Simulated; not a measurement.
SnSe:
```
CELL_PARAMETERS angstrom
      8.18425     0.00000     0.00000
      0.00000     4.12618     0.00000
      0.00000     0.00000     6.09431
ATOMIC_POSITIONS crystal
  Sn 0.60402 0.25000 0.68654
  Sn 0.10402 0.25000 0.81346
  Sn 0.39598 0.75000 0.31346
  Sn 0.89598 0.75000 0.18654
  Se 0.66383 0.25000 0.13323
  Se 0.16383 0.25000 0.36677
  Se 0.33617 0.75000 0.86677
  Se 0.83617 0.75000 0.63323
```

Relaxed with PBEsol. Special points in fractions of this cell's reciprocal vectors: Γ (0.000, 0.000, 0.000); X (0.500, 0.000, 0.000); S (0.500, 0.500, 0.000); Y (0.000, 0.500, 0.000); Z (0.000, 0.000, 0.500); U (0.500, 0.000, 0.500); R (0.500, 0.500, 0.500); T (0.000, 0.500, 0.500).

Problem. List the band energies nearest the Fermi level at these points for DFT-PBEsol with spin–orbit coupling with PAW potentials.

Solution. In eV from the Fermi level; about four levels below and three above (degenerate sets whole), none deeper than 8.9 eV; points with the same levels are listed once.

```tsv
k	below	above
Γ	-0.97 -0.97 -0.22 -0.22	0.74 0.74 1.09 1.09
X	-0.76 -0.76 -0.76 -0.76	1.84 1.84 1.84 1.84
S	-2.01 -2.01 -2.01 -2.01	1.85 1.85 1.85 1.85
Y	-1.06 -1.06 -1.06 -1.06	0.46 0.46 0.46 0.46
Z	-0.44 -0.44 -0.44 -0.44	0.59 0.59 0.59 0.59
U	-1.43 -1.43 -1.43 -1.43	1.18 1.18 1.18 1.18
R	-1.63 -1.63 -1.63 -1.63 -1.62 -1.62 -1.62 -1.62	1.14 1.14 1.14 1.14
T	-0.29 -0.29 -0.29 -0.29	0.95 0.95 0.95 0.95
```

Space group Pnma. The cell was relaxed with PBEsol under the symmetry of its start. The volume moved by 32 % from the start of the relaxation. The measured gap is 0.91 eV (compiled measured gap; kind and temperature not stated; temperature not stated; as given in Manish Kothakonda, Aaron D. Kaplan, Eric B. Isaacs et al., ACS Materials Au (2022), arXiv:2208.02841), which this level misses. The Fermi level of a semimetal is unsure by some 0.05 eV on such meshes.

Potentials: the later of the program's two PAW sets.
